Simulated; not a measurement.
1T (CdI2-type) ZrSe₂, treated with r²SCAN0 (PAW).

Numerical settings: plane-wave cutoff 520 eV, 9×9×4 k mesh (along the axes of the cell as run), Fermi–Dirac smearing 0.01 eV, scalar-relativistic PAW data made under PBE.

Computed at the level's own relaxed cell.

Problem. What does this level give for the lattice constant a, c axis length, band gap and smallest direct gap on the k points sampled?

Solution. 
lattice constant a: 3.803 Å
c axis length: 6.427 Å
band gap: 2.00 eV
smallest direct gap on the k points sampled: 2.75 eV

Measured, for comparison: band gap 1.18 eV (temperature not stated, no zero-point or thermal correction, fundamental, indirect, our sources range from 0.90 to 1.20; as tabulated in Rybak et al. (2022), arXiv:2210.12074); lattice constant a 3.77 Å (temperature not stated, no zero-point or thermal correction; as tabulated in Björkman (2014), arXiv:1406.2436); lattice parameter c 6.122 Å (temperature not stated, zero-point anharmonic expansion removed (computed with revB86b-DF2); no thermal correction; as tabulated in Björkman (2014), arXiv:1406.2436). Computed (rounded) less measured: lattice constant a +0.9 %, lattice parameter c +5.0 %.

Note: the cell comes from a level without a dispersion term, which matters for the spacing of layers, chains or molecules; the cell has widely spaced layers and the level no dispersion term, so their spacing and the moduli can rest on weak binding.

Spin–orbit coupling is not included.

Static lattice: no zero-point or thermal effects.

The program is a code for electronic structure.
